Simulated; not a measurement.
Results of PBE+SOC (plane waves, PAW) for cubic perovskite KTaO3.

Settings: plane-wave cutoff 520 eV, 8×8×8 k mesh, Fermi–Dirac smearing 0.01 eV, PAW data made under PBE.

Response to compression and expansion:

```csv
V (Å³/atom),P (GPa),direct gap at Γ (eV),smallest gap on the k mesh (eV)
12.242,13.37,2.683,2.165
12.503,8.42,2.655,2.117
12.763,3.98,2.624,2.069
13.024,0.00,2.590,2.020
13.284,-3.57,2.553,1.972
13.545,-6.76,2.513,1.924
13.805,-9.62,2.472,1.877
```

The fundamental gap (2.02 eV at the equilibrium volume, with added k points) lies elsewhere than Γ–Γ.

Measured, for comparison: band gap 3.64 eV (temperature not stated, not corrected to a static lattice, indirect; as tabulated in Himmetoglu and Janotti (2016), arXiv:1601.06205).

Note: the relaxation could not lower the start's symmetry, so the cell can be a saddle point above a distorted one.
